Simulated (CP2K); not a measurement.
**N2O (nitrous oxide): HF/3-21G**

Aim: the energy change on altering one bond length of N2O (nitrous oxide) at HF/3-21G, from 2 runs. 

The results are computed with CP2K 2026.2.

7 further runs of the same task are left out: 6 that didn't finish, 1 set aside as unsound or not needed.

**Measured values to compare with.**

NIST CCCBDB quotes, for the gas: dipole moment 0.17 D.

The results are compared with them further down.

## Step 1: The system as given

N2O: 3 atoms, total charge 0, spin state singlet. As SMILES, `N#[N+][O-]`. The coordinates come from a PBE0-D4/def2-TZVP relaxation.

Bond lengths: N1–N2 1.118 Å, N2–O3 1.174 Å. Angles: N1–N2–O3 180.0°.

## Step 2: A single-point energy at HF/3-21G

molecule.xyz

```xyz
3

N     -0.511700     1.001300    -0.167900
N     -0.008400     0.016500    -0.002800
O      0.520100    -1.017800     0.170700
```

calc.inp

```
&FORCE_EVAL
  METHOD QS
  &DFT
    BASIS_SET_FILE_NAME ./3_21g.basis
    POTENTIAL_FILE_NAME POTENTIAL
    # Quickstep
    &QS
      METHOD GAPW
      EPS_DEFAULT 1.0E-10
    &END QS
    &MGRID
      CUTOFF 280
      REL_CUTOFF 50
      NGRIDS 4
    &END MGRID
    &POISSON
      PERIODIC NONE
      POISSON_SOLVER MULTIPOLE
    &END POISSON
    &SCF
      SCF_GUESS ATOMIC
      EPS_SCF 1.0E-07
      MAX_SCF 100
      ADDED_MOS 3
      &DIAGONALIZATION
        ALGORITHM STANDARD
      &END DIAGONALIZATION
      &MIXING
        METHOD DIRECT_P_MIXING
        ALPHA 0.4
      &END MIXING
    &END SCF
    &XC
      &XC_FUNCTIONAL NONE
      &END XC_FUNCTIONAL
      &HF
        FRACTION 1
        &SCREENING
          EPS_SCHWARZ 1.0E-10
        &END SCREENING
        &MEMORY
          MAX_MEMORY 1050
        &END MEMORY
      &END HF
    &END XC
    &PRINT
      &MOMENTS
        PERIODIC F
        REFERENCE COM
        MAX_MOMENT 1
      &END MOMENTS
      &MO ON
        ENERGIES T
        OCCUPATION_NUMBERS T
        NDIGITS 6
        &EACH
          QS_SCF 0
        &END EACH
        ADD_LAST NUMERIC
      &END MO
      &LOWDIN ON
      &END LOWDIN
      &HIRSHFELD OFF
      &END HIRSHFELD
    &END PRINT
  &END DFT
  # atoms, cell and kinds
  &SUBSYS
    # box in angstrom
    &CELL
      ABC 8 9 7.3
      PERIODIC NONE
    &END CELL
    &TOPOLOGY
      COORD_FILE_NAME molecule.xyz
      COORD_FILE_FORMAT XYZ
      &CENTER_COORDINATES
      &END CENTER_COORDINATES
    &END TOPOLOGY
    &KIND N
      BASIS_SET 3-21G
      POTENTIAL ALL
      LEBEDEV_GRID 194
      RADIAL_GRID 100
    &END KIND
    &KIND O
      BASIS_SET 3-21G
      POTENTIAL ALL
      LEBEDEV_GRID 194
      RADIAL_GRID 100
    &END KIND
  &END SUBSYS
&END FORCE_EVAL

&GLOBAL
  PROJECT_NAME calc
  RUN_TYPE ENERGY
  PRINT_LEVEL MEDIUM
&END GLOBAL
```

The run is started by

```
$ OMP_NUM_THREADS=1 cp2k.psmp -i calc.inp > calc.out 2>&1
```

What it wrote:

```text
CP2K| version string:                                       CP2K version 2026.2
[...]
 GLOBAL| Method name                                                        CP2K
[...]
 GLOBAL| Run type                                                         ENERGY
[...]
 DFT| Spin restricted Kohn-Sham (RKS) calculation                            RKS
 DFT| Multiplicity                                                             1
[...]
 DFT| Charge                                                                   0
[...]
 QS| Method:                                                                GAPW
[...]
 QS| Density cutoff [a.u.]:                                                140.0
[...]
 QS| Relative density cutoff [a.u.]:                                        25.0
[...]
                             - Atoms:                                          3
[...]
                             - Spherical basis functions:                     27
[...]
 Number of electrons:                                                         22
[...]
     1 P_Mix/Diag. 0.40E+00    0.2     0.67777730      -183.6324642534 -1.84E+02
[...]
    20 DIIS/Diag.  0.12E-06    0.1     0.00000005      -182.5980468230 -2.84E-14
  *** SCF run converged in    20 steps ***
[...]
  Overlap energy of the core charge distribution:               0.00000565558986
  Self energy of the core charge distribution:               -168.50927371423774
  Core Hamiltonian energy:                                    -20.77142045344345
  Hartree energy:                                              33.81724360839000
  Exchange-correlation energy:                                  0.00000000000000
  Hartree-Fock Exchange energy:                               -21.22076553747393
[...]
                     Mulliken Population Analysis
 #  Atom  Element  Kind  Atomic population                           Net charge
       1     N        1          6.869295                              0.130705
       2     N        1          6.606140                              0.393860
       3     O        2          8.524564                             -0.524564
 # Total charge                             22.000000                 -0.000000
[...]
  Dipole moment [Debye]
    X= -0.3387223E+00 Y=  0.6634211E+00 Z= -0.1113088E+00  Total=      0.7531600
 ENERGY| Total FORCE_EVAL ( QS ) energy [hartree]           -182.598046822975732
[...]
```

Wall time 3.3 s (1 thread of AMD EPYC 9R14 (Zen 4), shared host); peak memory 0.38 GiB.

## Step 3: The distorted shape

molecule.xyz

```xyz
3

N     -1.145919     2.242498    -0.376106
N     -0.642619     1.257698    -0.211006
O      0.520100    -1.017800     0.170700
```

qs.inp

```
&GLOBAL
    PROJECT_NAME qs
    RUN_TYPE ENERGY
    PRINT_LEVEL MEDIUM
&END
&FORCE_EVAL
    METHOD QUICKSTEP
    &DFT
        BASIS_SET_FILE_NAME ./3_21g.basis
        POTENTIAL_FILE_NAME POTENTIAL
        CHARGE 0
        MULTIPLICITY 1
        &QS
            METHOD GAPW
            EPS_DEFAULT 1.0E-10
        &END
        &MGRID
            CUTOFF 280
            REL_CUTOFF 50
            NGRIDS 4
        &END
        &POISSON
            PERIODIC NONE
            POISSON_SOLVER MULTIPOLE
        &END
        &SCF
            SCF_GUESS ATOMIC
            EPS_SCF 1.0E-07
            MAX_SCF 80
            ADDED_MOS 3
            &DIAGONALIZATION
                ALGORITHM STANDARD
            &END
            &MIXING
                METHOD DIRECT_P_MIXING
                ALPHA 0.4
            &END
        &END
        &XC
            &XC_FUNCTIONAL NONE
            &END
            &HF
                FRACTION 1
                &SCREENING
                    EPS_SCHWARZ 1.0E-10
                    SCREEN_ON_INITIAL_P F
                &END
                &INTERACTION_POTENTIAL
                    POTENTIAL_TYPE COULOMB
                &END
                &MEMORY
                    MAX_MEMORY 1050
                &END
            &END
        &END
        &PRINT
            &MOMENTS
                PERIODIC F
                REFERENCE COM
                MAX_MOMENT 1
            &END
            &MO ON
                ENERGIES T
                OCCUPATION_NUMBERS T
                NDIGITS 6
                &EACH
                    QS_SCF 0
                &END
                ADD_LAST NUMERIC
            &END
            &LOWDIN ON
            &END
            &HIRSHFELD OFF
            &END
        &END
    &END
    &SUBSYS
        &CELL
            ABC [angstrom] 8.7 10.3 7.5
            PERIODIC NONE
        &END
        &TOPOLOGY
            COORD_FILE_NAME molecule.xyz
            COORD_FILE_FORMAT XYZ
            &CENTER_COORDINATES
            &END
        &END
        &KIND N
            BASIS_SET 3-21G
            POTENTIAL ALL
            LEBEDEV_GRID 194
            RADIAL_GRID 100
        &END
        &KIND O
            BASIS_SET 3-21G
            POTENTIAL ALL
            LEBEDEV_GRID 194
            RADIAL_GRID 100
        &END
    &END
&END
```

The run is started by

```
$ OMP_NUM_THREADS=1 cp2k.psmp qs.inp > qs.out
```

What it wrote:

```text
CP2K| version string:                                       CP2K version 2026.2
[...]
 GLOBAL| Method name                                                        CP2K
[...]
 GLOBAL| Run type                                                         ENERGY
[...]
 DFT| Spin restricted Kohn-Sham (RKS) calculation                            RKS
 DFT| Multiplicity                                                             1
[...]
 DFT| Charge                                                                   0
[...]
 QS| Method:                                                                GAPW
[...]
 QS| Density cutoff [a.u.]:                                                140.0
[...]
 QS| Relative density cutoff [a.u.]:                                        25.0
[...]
                             - Atoms:                                          3
[...]
                             - Spherical basis functions:                     27
[...]
 Number of electrons:                                                         22
[...]
     1 P_Mix/Diag. 0.40E+00    0.3     0.44771214      -182.3553326077 -1.82E+02
[...]
    24 DIIS/Diag.  0.22E-06    0.1     0.00000009      -182.5665887624  2.27E-13
  *** SCF run converged in    24 steps ***
[...]
  Overlap energy of the core charge distribution:               0.00000551513342
  Self energy of the core charge distribution:               -168.50927371423774
  Core Hamiltonian energy:                                    -21.30451374351085
  Hartree energy:                                              34.39818582581684
  Exchange-correlation energy:                                  0.00000000000000
  Hartree-Fock Exchange energy:                               -21.15620395437375
[...]
                     Mulliken Population Analysis
 #  Atom  Element  Kind  Atomic population                           Net charge
       1     N        1          6.982861                              0.017139
       2     N        1          7.008027                             -0.008027
       3     O        2          8.009112                             -0.009112
 # Total charge                             22.000000                 -0.000000
[...]
  Dipole moment [Debye]
    X= -0.1245437E+00 Y=  0.2409997E+00 Z= -0.4107332E-01  Total=      0.2743702
 ENERGY| Total FORCE_EVAL ( QS ) energy [hartree]           -182.566588762362755
[...]
```

Run time: 4.5 s. Hardware: 1 thread of AMD EPYC 9R14 (Zen 4), shared host; peak memory 0.43 GiB.

## Step 4: Results

At HF/3-21G:

| quantity | value |
| --- | --- |
| first shape: total energy | -182.59805 Eh |
| first shape: dipole moment | 0.75 D |
| first shape: HOMO energy | -12.81 eV |
| first shape: LUMO energy | 4.24 eV |
| first shape: HOMO–LUMO gap | 17.05 eV |
| distorted shape: total energy | -182.56659 Eh |
| distorted shape: dipole moment | 0.27 D |
| distorted shape: HOMO energy | -14.60 eV |
| distorted shape: LUMO energy | 1.60 eV |
| distorted shape: HOMO–LUMO gap | 16.20 eV |
| energy change with the N2–O3 bond stretched from 1.174 to 2.584 Å | 0.856 eV |

In words: With the N2–O3 bond stretched from 1.174 to 2.584 Å the energy rises by 0.86 eV (19.7 kcal/mol). The first shape isn't relaxed at this level, so the change isn't measured from a minimum. A restricted reference can't describe the breaking bond well at this length. The measured dipole moment is 0.17 D (NIST CCCBDB); the computed value is 0.58 D (343 %) too high.
